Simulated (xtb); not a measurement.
# C4H6 (1-butyne): GFN2-xTB, part 2 of 2

xtb 6.7.1. The steps go on from the part before.

### Step 3. The distorted shape, same level

input.xyz reads:

```xyz
10

C     -1.20102     2.24861    -1.82803
C     -0.54867     1.45777    -1.20317
C      0.21514     0.48872    -0.43508
C     -0.66725    -0.42146     0.41500
H     -1.77403     2.95181    -2.38418
H      0.81784    -0.11231    -1.12401
H      0.92490     1.02436     0.20401
H      0.43583    -1.70032     1.42005
H     -1.25357     0.16181     1.12677
H     -1.36160    -0.98339    -0.21166
```

Launch:

```console
$ xtb --gfn 2 --grad -- input.xyz > run.log 2> xtb.err
```

The program printed:

```text
* xtb version 6.7.1
   ID    Z sym.   atoms
    1    6 C      1-4
    2    1 H      5-10

           -------------------------------------------------
          |                Calculation Setup                |
           -------------------------------------------------

          program call               : xtb --gfn 2 --grad -- input.xyz
          coordinate file            : input.xyz
          omp threads                :                     1

molecular fragmentation (1/2 indicates fragments):
1111111211
# atoms in fragment 1/2:     9     1
 fragment masses (1/2) :       53.08        1.01
CMA distance (Bohr)    :   6.665
constraining FC (au)   :  0.0500

           -------------------------------------------------
          |                 G F N 2 - x T B                 |
           -------------------------------------------------

      * Hamiltonian:
        H0-scaling (s, p, d)           1.850000    2.230000    2.230000
        zeta-weighting                 0.500000
      * Dispersion:
        s8                             2.700000
        a1                             0.520000
        a2                             5.000000
        s9                             5.000000
      * Repulsion:
        kExp                           1.500000    1.000000
        rExp                           1.000000
      * Coulomb:
        alpha                          2.000000
        third order                    shell-resolved
        anisotropic                    true
        a3                             3.000000
        a5                             4.000000
        cn-shift                       1.200000
        cn-exp                         4.000000
        max-rad                        5.000000

          ...................................................
          :                      SETUP                      :
          :.................................................:
          :  # basis functions                  22          :
          :  # atomic orbitals                  22          :
          :  # shells                           14          :
          :  # electrons                        22          :
          :  max. iterations                   250          :
          :  Hamiltonian                  GFN2-xTB          :
          :  restarted?                      false          :
          :  GBSA solvation                  false          :
          :  PC potential                    false          :
          :  electronic temp.          300.0000000     K    :
          :  accuracy                    1.0000000          :
          :  -> integral cutoff          0.2500000E+02      :
          :  -> integral neglect         0.1000000E-07      :
          :  -> SCF convergence          0.1000000E-05 Eh   :
          :  -> wf. convergence          0.1000000E-03 e    :
          :  Broyden damping             0.4000000          :
          :  net charge                          0          :
          :  unpaired electrons                  0          :
          ...................................................

 iter      E             dE          RMSdq      gap      omega  full diag
   1    -11.5799195 -0.115799E+02  0.587E+00    3.00       0.0  T
   2    -11.5808740 -0.954498E-03  0.413E+00    2.96       1.0  T
   3    -11.6357642 -0.548903E-01  0.265E+00    3.36       1.0  T
   4    -11.6551841 -0.194199E-01  0.825E-01    3.15       1.0  T
   5    -11.6609670 -0.578292E-02  0.296E-01    3.14       1.0  T
   6    -11.6616505 -0.683564E-03  0.834E-02    3.14       1.0  T
   7    -11.6616820 -0.314160E-04  0.290E-02    3.13       1.1  T
   8    -11.6616814  0.540171E-06  0.162E-02    3.13       1.9  T
   9    -11.6616825 -0.110175E-05  0.862E-03    3.13       3.7  T
  10    -11.6616831 -0.603468E-06  0.447E-04    3.13      70.8  T
  11    -11.6616831  0.804084E-09  0.481E-04    3.13      65.8  T

   *** convergence criteria satisfied after 11 iterations ***

         #    Occupation            Energy/Eh            Energy/eV
      -------------------------------------------------------------
         1        2.0000           -0.6287812             -17.1100
       ...           ...                  ...                  ...
         5        2.0000           -0.5149418             -14.0123
         6        2.0000           -0.4840991             -13.1730
         7        2.0000           -0.4824589             -13.1284
         8        2.0000           -0.4563256             -12.4173
         9        2.0000           -0.4151215             -11.2960
        10        2.0000           -0.4087545             -11.1228
        11        2.0000           -0.4000298             -10.8854 (HOMO)
        12                         -0.2850372              -7.7563 (LUMO)
        13                         -0.1559777              -4.2444
        14                         -0.1535341              -4.1779
        15                          0.0515155               1.4018
        16                          0.1303937               3.5482
       ...                                ...                  ...
        22                          1.3973232              38.0231
      -------------------------------------------------------------
                  HL-Gap            0.1149927 Eh            3.1291 eV
             Fermi-level           -0.3425335 Eh           -9.3208 eV

 SCC (total)                   0 d,  0 h,  0 min,  0.010 sec
 SCC setup                      ...        0 min,  0.000 sec (  1.698%)
 Dispersion                     ...        0 min,  0.000 sec (  1.107%)
 classical contributions        ...        0 min,  0.000 sec (  0.440%)
 integral evaluation            ...        0 min,  0.001 sec ( 12.735%)
 iterations                     ...        0 min,  0.005 sec ( 53.590%)
 molecular gradient             ...        0 min,  0.003 sec ( 28.512%)
 printout                       ...        0 min,  0.000 sec (  1.564%)

         :::::::::::::::::::::::::::::::::::::::::::::::::::::
         ::                     SUMMARY                     ::
         :::::::::::::::::::::::::::::::::::::::::::::::::::::
         :: total energy             -11.428545861168 Eh    ::
         :: gradient norm              0.078545436021 Eh/a0 ::
         :: HOMO-LUMO gap              3.129109403753 eV    ::
         ::.................................................::
         :: SCC energy               -11.661685101159 Eh    ::
         :: -> isotropic ES            0.003083058113 Eh    ::
         :: -> anisotropic ES          0.000991292608 Eh    ::
         :: -> anisotropic XC          0.015230251977 Eh    ::
         :: -> dispersion             -0.004625997429 Eh    ::
         :: repulsion energy           0.233139239992 Eh    ::
         :: add. restraining           0.000000000000 Eh    ::
         :: total charge              -0.000000000000 e     ::
         :::::::::::::::::::::::::::::::::::::::::::::::::::::

           -------------------------------------------------
          |                Property Printout                |
           -------------------------------------------------

    * Orbital Energies and Occupations

         #    Occupation            Energy/Eh            Energy/eV
      -------------------------------------------------------------
         1        2.0000           -0.6287812             -17.1100
         2        2.0000           -0.6071441             -16.5212
         3        2.0000           -0.5741899             -15.6245
         4        2.0000           -0.5291915             -14.4000
         5        2.0000           -0.5149418             -14.0123
         6        2.0000           -0.4840991             -13.1730
         7        2.0000           -0.4824589             -13.1284
         8        2.0000           -0.4563256             -12.4173
         9        2.0000           -0.4151215             -11.2960
        10        2.0000           -0.4087545             -11.1228
        11        2.0000           -0.4000298             -10.8854 (HOMO)
        12                         -0.2850372              -7.7563 (LUMO)
        13                         -0.1559777              -4.2444
        14                         -0.1535341              -4.1779
        15                          0.0515155               1.4018
        16                          0.1303937               3.5482
        17                          0.1531639               4.1678
        18                          0.1834404               4.9917
        19                          0.2031886               5.5290
        20                          0.2692274               7.3260
        21                          0.3146401               8.5618
        22                          1.3973232              38.0231
      -------------------------------------------------------------
                  HL-Gap            0.1149927 Eh            3.1291 eV
             Fermi-level           -0.3425335 Eh           -9.3208 eV

     #   Z          covCN         q      C6AA      α(0)
     1   6 C        1.908    -0.108    34.108     9.432
     2   6 C        1.965    -0.021    31.621     9.081
     3   6 C        3.802    -0.032    21.150     6.548
     4   6 C        2.829    -0.037    28.911     8.811
     5   1 H        0.927     0.077     2.008     2.216
     6   1 H        0.924     0.059     2.205     2.322
     7   1 H        0.924     0.059     2.206     2.322
     8   1 H        0.000    -0.096    13.501     6.719
     9   1 H        0.924     0.049     2.332     2.388
    10   1 H        0.924     0.049     2.332     2.388

 Mol. C6AA /au·bohr⁶  :       1055.087312
 Mol. C8AA /au·bohr⁸  :      23605.430012
 Mol. α(0) /au        :         52.227267

Wiberg/Mayer (AO) data.
largest (>0.10) Wiberg bond orders for each atom

 ---------------------------------------------------------------------------
     #   Z sym  total        # sym  WBO       # sym  WBO       # sym  WBO
 ---------------------------------------------------------------------------
     1   6 C    3.961 --     2 C    2.888     5 H    0.969
     2   6 C    3.977 --     1 C    2.888     3 C    1.032
     3   6 C    3.996 --     2 C    1.032     4 C    1.020     7 H    0.952
                             6 H    0.952
     4   6 C    3.960 --     3 C    1.020    10 H    0.984     9 H    0.984
                             8 H    0.929
     5   1 H    0.992 --     1 C    0.969
     6   1 H    0.996 --     3 C    0.952
     7   1 H    0.996 --     3 C    0.952
     8   1 H    0.978 --     4 C    0.929
     9   1 H    0.998 --     4 C    0.984
    10   1 H    0.998 --     4 C    0.984
 ---------------------------------------------------------------------------

Topologies differ in total number of bonds
Writing topology from bond orders to xtbtopo.mol

molecular dipole:
                 x           y           z       tot (Debye)
 q only:       -0.084       0.248      -0.205
   full:       -0.096       0.232      -0.191       0.802
molecular quadrupole (traceless):
                xx          xy          yy          xz          yz          zz
 q only:        1.286       0.366      -0.862      -0.371       1.187      -0.425
  q+dip:        1.191      -2.365      -0.300       1.820      -0.725      -0.891
   full:        1.329      -0.869      -0.664       0.616       0.407      -0.666

           -------------------------------------------------
          | TOTAL ENERGY              -11.428545861168 Eh   |
          | GRADIENT NORM               0.078545436021 Eh/α |
          | HOMO-LUMO GAP               3.129109403753 eV   |
           -------------------------------------------------

------------------------------------------------------------------------
------------------------------------------------------------------------
 total:
 * wall-time:     0 d,  0 h,  0 min,  0.031 sec
 *  cpu-time:     0 d,  0 h,  0 min,  0.031 sec
 * ratio c/w:     0.999 speedup
 SCF:
 * wall-time:     0 d,  0 h,  0 min,  0.010 sec
 *  cpu-time:     0 d,  0 h,  0 min,  0.010 sec
 * ratio c/w:     1.000 speedup
```

Standard error:

```text
normal termination of xtb
```

It took 0.077 s on 1 thread of AMD EPYC 7R43 (Zen 3), shared host.

### Step 4. Summary of results

The summary covers parts 1 to 2.

Level: GFN2-xTB.

| quantity | value |
| --- | --- |
| first shape: total energy | -11.54583 Eh |
| first shape: dipole moment | 0.70 D |
| first shape: HOMO energy | -10.81 eV |
| first shape: LUMO energy | -3.98 eV |
| first shape: HOMO–LUMO gap | 6.84 eV |
| first shape: dispersion energy | -10.86 kJ/mol |
| first shape: largest force on an atom | 0.566 eV/Å |
| first shape: mean polarisability (D4 model) | 46.4 bohr³ |
| distorted shape: total energy | -11.42855 Eh |
| distorted shape: dipole moment | 0.80 D |
| distorted shape: HOMO energy | -10.89 eV |
| distorted shape: LUMO energy | -7.76 eV |
| distorted shape: HOMO–LUMO gap | 3.13 eV |
| distorted shape: dispersion energy | -12.15 kJ/mol |
| distorted shape: largest force on an atom | 3.546 eV/Å |
| distorted shape: mean polarisability (D4 model) | 52.2 bohr³ |
| energy change with the C4–H8 bond stretched from 1.092 to 1.965 Å | 3.191 eV |

In words: With the C4–H8 bond stretched from 1.092 to 1.965 Å the energy rises by 3.19 eV (74 kcal/mol). The first shape isn't relaxed at this level, so the change isn't measured from a minimum. The largest force (first shape) is 0.57 eV/Å: the shape isn't a stationary point for this species at this level. The measured dipole moment is 0.78 D (NIST CCCBDB); the computed value is 0.08 D (10 %) too low. The measured mean polarisability is 50.0 bohr³ (NIST CCCBDB); the computed value is 3.6 bohr³ (7 %) too low. Mulliken charges (distorted shape) run from -0.11 on C1 to +0.08 on H5.
